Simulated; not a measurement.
In plane-wave PAW LDA, CdSe in the zinc blende structure (F-43m) relaxes to a = 6.007 Å. Se has 4 nearest neighbours from 2.60 Å (tetrahedral); Cd has 4 nearest neighbours from 2.60 Å (tetrahedral). Against the elements it lies at -0.54 eV/atom, with no fitted shifts.

It is gapped at this level: 0.40 eV (direct). The valence maximum lies at Γ and the conduction minimum at Γ. Electrons at the band edge weigh 0.040 mₑ (isotropic).

An equation-of-state fit gives a bulk modulus of 57.9 GPa. The relaxed-ion elastic constants in GPa are C11 = 70.4, C12 = 51.8, C44 = 24.1. The elastic constants imply a Debye temperature near 187 K. Perturbation theory gives ε∞ = 8.64. Letting the ions move raises it to ε0 = 11.8. Born charges are Se -2.21, Cd +2.21 e. The phonon dispersion is stable (no imaginary branch). Without the LO–TO term the highest mode at Γ lies at 175 cm^-1.

Measured, for comparison: gap (eV) 1.77 [0 K or low temperature; as given in arXiv:1206.3780] against 0.40 (no spin–orbit coupling); a (Å) 6.077 [room temperature; as given in arXiv:1206.3780] against 6.007. The calculation is for a static lattice.

The LDA relaxation kept the symmetry of its start. The references are the lowest solids computed at this level, not always the standard phases. Spin–orbit coupling is left out wherever it is not named.

Potentials: the later of the program's two PAW sets.
